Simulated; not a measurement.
ZrB2 in space group P6/mmm (No. 191; Zr on 1a, B on 2d), r²SCAN (plane waves, PAW), all energies at zero smearing, with the estimated change up to a 700 eV cutoff added, with one set of potentials and settings (totals compare only within such a set). Cell of 3 atoms (1 Zr, 2 B): -4511.338 eV.

```tsv
element	reference phase	E (eV/atom)
Zr	P6_3/mmc, 2 atoms in the cell	-4195.0260
B	R-3m, 12 atoms in the cell	-156.5544
```

Formation energy per atom, worked out: (-4511.338 − 1×(-4195.0260) − 2×(-156.5544))/3 = -1.068 eV/atom (-103 kJ per mol of atoms), at 0 K, without zero-point energy or fitted corrections.

Measured, for comparison: ΔH_f (eV/atom) -1.11 [room temperature; 298 K; as given in Amanda Wang, Ryan Kingsbury, Matthew McDermott et al., Scientific Reports (2021), doi:10.1038/s41598-021-94550-5] against -1.07. The calculation is for a static lattice.

Symmetry was held in the r²SCAN relaxation; of distortions, only those at the zone centre were tested. No spin polarisation was allowed. The references are the lowest solids computed at this level, not always the standard phases.

Potentials: the later of the program's two PAW sets.
